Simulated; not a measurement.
# C2H3N: reading failed and doubtful runs

Aim: try 3 inputs for C2H3N as typed, read how each ends, and find what has to change.

Program: an electronic-structure code, Gaussian basis. Level of theory: the settings change from run to run. These are calculated values, not measurements.

1 further run of the same task is left out (it didn't finish).

**1. The geometry**

The geometry comes from an earlier relaxation with PBE0-D4 in a triple-zeta def2 set; it is a stationary point.

SMILES `C1=CN1`, 6 atoms, charge 0, spin multiplicity 1.

Atoms are counted from 1 here; the program's logs count them from 0.

Bond lengths: C1–C2 1.269 Å, C1–N3 1.502 Å, C1–H4 1.074 Å, C2–N3 1.502 Å, C2–H5 1.074 Å, N3–H6 1.024 Å. Angles: C2–C1–N3 65.0°, C2–C1–H4 156.4°, N3–C1–H4 138.0°, C1–C2–N3 65.0°, C1–C2–H5 156.4°, N3–C2–H5 138.0°, C1–N3–C2 50.0°, C1–N3–H6 107.6°, C2–N3–H6 107.6°.

Coordinates:

| atom | x (Å) | y (Å) | z (Å) |
| --- | --- | --- | --- |
| C1 | -0.6894 | -0.2045 | -0.1941 |
| C2 | 0.5465 | -0.2112 | -0.4832 |
| N3 | 0.1348 | 0.8295 | 0.5191 |
| H4 | -1.7261 | -0.4630 | -0.3011 |
| H5 | 1.4255 | -0.4800 | -1.0383 |
| H6 | 0.3507 | 0.4653 | 1.4513 |

**2. Input 1**

in.yaml

```yaml
crystal:
  periodic: [false, false, false]
  atoms:
    - {symbol: C, position_ang: [-0.482556, -0.143168, -0.116444]}
    - {symbol: C, position_ang: [0.327893, -0.147852, -0.338207]}
    - {symbol: N, position_ang: [0.094360, 0.580649, 0.363336]}
    - {symbol: H, position_ang: [-1.208276, -0.324103, -0.180672]}
    - {symbol: H, position_ang: [0.997864, -0.288013, -0.622960]}
    - {symbol: H, position_ang: [0.210399, 0.325690, 0.870757]}
basis:
  gaussian: {orbitals: 6-31G}
hamiltonian: {xc: {name: HSE06}}
output: {forces: true}
```

Run with:

```console
> dft run in.yaml --threads 2 --pin off --events-out ev --progress --plain --max-ram 4352MiB
```

Log:

```text
Functional definition: HSE06
  name "HSE06"
  cite "Heyd, Scuseria & Ernzerhof, J. Chem. Phys. 118, 8207 (2003) doi:10.1063/1.1564060"
  cite "Krukau, Vydrov, Izmaylov & Scuseria, J. Chem. Phys. 125, 224106 (2006) doi:10.1063/1.2404663"
  cite "Heyd & Scuseria, J. Chem. Phys. 120, 7274 (2004) doi:10.1063/1.1668634"
  cite "Ernzerhof & Perdew, J. Chem. Phys. 109, 3313 (1998) doi:10.1063/1.476928"
  cite "Perdew, Burke & Ernzerhof, Phys. Rev. Lett. 77, 3865 (1996) doi:10.1103/PhysRevLett.77.3865"
  parent pbe
  parameter a = 0.25
  parameter omega = 0.11/bohr
  # The whole range is PBE's own exchange, as in plane waves. The composition of these papers is wPBEh.
  exchange = pbe_x - a*pbe_x_sr(omega) + a*exact_x_sr(omega)
  correlation = pbe_c
481 factors; integrals over basis functions are off by at most 1.4e-4 eV
63 factors; integrals over basis functions are off by at most 2.1e-7 eV
mean field evaluation 1: about -3537.4609 eV, gradient 6.7e1 eV
mean field evaluation 2: about -3538.8517 eV, gradient 6.7e1 eV
mean field evaluation 4: about -3547.9897 eV, gradient 1.5e0 eV
mean field evaluation 8: about -3547.9874 eV, gradient 5.8e-2 eV
mean field -3547.98740473 eV, -130.3861322115 hartree, gradient 8.7e-6 eV, S^2 0.000000; 0 other end points of the search recorded, 0 dependent functions left out
the calculation of the forces begins
reference -3547.98742194 eV, -130.3861328440 hartree; 11, 11 occupied and 22, 22 virtual orbitals, 481 factors
Total energy: -3547.98742194 eV, -130.3861328440 hartree
Atom 0 at    -0.482556    -0.143168    -0.116444 Å, force  -116.090279   -21.821864    11.583490 eV/Å
Atom 1 at     0.327893    -0.147852    -0.338207 Å, force   102.225300   -25.111594   -51.925622 eV/Å
Atom 2 at     0.094360     0.580649     0.363336 Å, force    -6.478378    98.562750   -31.869535 eV/Å
Atom 3 at    -1.208276    -0.324103    -0.180672 Å, force   -32.068844    -8.238577    -2.980570 eV/Å
Atom 4 at     0.997864    -0.288013    -0.622960 Å, force    30.968742    -7.897730   -15.282217 eV/Å
Atom 5 at     0.210399     0.325690     0.870757 Å, force    21.443459   -35.492984    90.474455 eV/Å
Dipole moment:     0.025484    -0.404746     0.064879 e Å
```

Run time: 0.5 s. Hardware: 2 threads of Arm Neoverse V2, shared host.

**Diagnosis.** It ended without an error, which proves nothing about the input. The geometry is squeezed well below its size. The shortest distance is 0.58 Å (N3–H6), against 1.02 Å in the relaxed molecule. Its energy is no property of the relaxed molecule. Fix: use the relaxed coordinates.

**3. Input 2**

in.yaml

```yaml
crystal:
  periodic: [false, false, false]
  atoms:
    - {symbol: C, position_ang: [-0.569684, -0.372829, -0.266072]}
    - {symbol: C, position_ang: [0.341691, -0.322933, -0.487767]}
    - {symbol: N, position_ang: [0.228477, 0.662909, 0.689460]}
    - {symbol: H, position_ang: [-1.647038, -0.131794, -0.208171]}
    - {symbol: H, position_ang: [1.368525, -0.621190, -0.938852]}
    - {symbol: H, position_ang: [-0.047081, 0.503932, 1.450598]}
basis:
  gaussian: {orbitals: STO-3G}
hamiltonian: {xc: {name: HF}}
correlation: {method: mp2, frozen_orbitals: {C: 9}}
output: {forces: true}
```

Launched as before.

Log:

```text
Functional definition: HF
  name "HF"
  cite "Fock, Z. Phys. 61, 126 (1930) doi:10.1007/BF01340294"
  parent pbe
  exchange = exact_x
  correlation = 0
Error: "frozen_orbitals" has no count for N
```

Wall time 0.05 s (2 threads of Arm Neoverse V2, shared host).

What is wrong: Refused before any calculation. Frozen orbitals are typed for one element alone, and the program wants a count for each. Its coordinates are also moved off the relaxed structure. Fix: leave frozen_orbitals out, or give every element a count that its core really has.

**4. Input 3**

in.yaml

```yaml
crystal:
  periodic: [false, false, false]
  atoms:
    - {symbol: C, position_ang: [-0.552997, -0.277624, -0.560398]}
    - {symbol: D, position_ang: [0.473188, -0.044295, -0.168811]}
    - {symbol: N, position_ang: [-0.017171, 0.883863, 0.498658]}
    - {symbol: H, position_ang: [-1.865487, -0.389138, -0.028193]}
    - {symbol: H, position_ang: [1.344125, -0.507870, -0.915265]}
    - {symbol: H, position_ang: [0.304633, 0.545069, 1.161600]}
basis:
  gaussian: {orbitals: cc-pVTZ-DK}
hamiltonian: {xc: {name: CAM-B3LYP}}
output: {forces: true}
```

The command is unchanged.

Log:

```text
Error: YAML parse error: error: line 5 column 16: `D` is not an element symbol (H … Og, case-exact)
 --> <input>:5:16
  |
3 |   atoms:
4 |     - {symbol: C, position_ang: [-0.552997, -0.277624, -0.560398]}
5 |     - {symbol: D, position_ang: [0.473188, -0.044295, -0.168811]}
  |                ^ `D` is not an element symbol (H … Og, case-exact)
6 |     - {symbol: N, position_ang: [-0.017171, 0.883863, 0.498658]}
7 |     - {symbol: H, position_ang: [-1.865487, -0.389138, -0.028193]}
  |
```

Run time: 0.05 s. Hardware: 2 threads of Arm Neoverse V2, shared host.

Diagnosis: Refused before any calculation. An element symbol is wrong. Its coordinates are also moved off the relaxed structure. Cure: correct the symbol.

**5. How the tries ended**

| input | level | ended | cause | time |
| --- | --- | --- | --- | --- |
| 1 | HSE06/6-31G | converged | the geometry is squeezed well below its size | 0.5 s |
| 2 | MP2/STO-3G | refused | frozen orbitals are typed for one element alone, and the program wants a count for each | 0.05 s |
| 3 | CAM-B3LYP/cc-pVTZ-DK | refused | an element symbol is wrong | 0.05 s |

In words: 1 converged, 2 refused. A refusal costs next to no computing time. The dangerous case is the input that converges on a wrong geometry, charge, spin, basis or grid: often only a look at the input shows it.
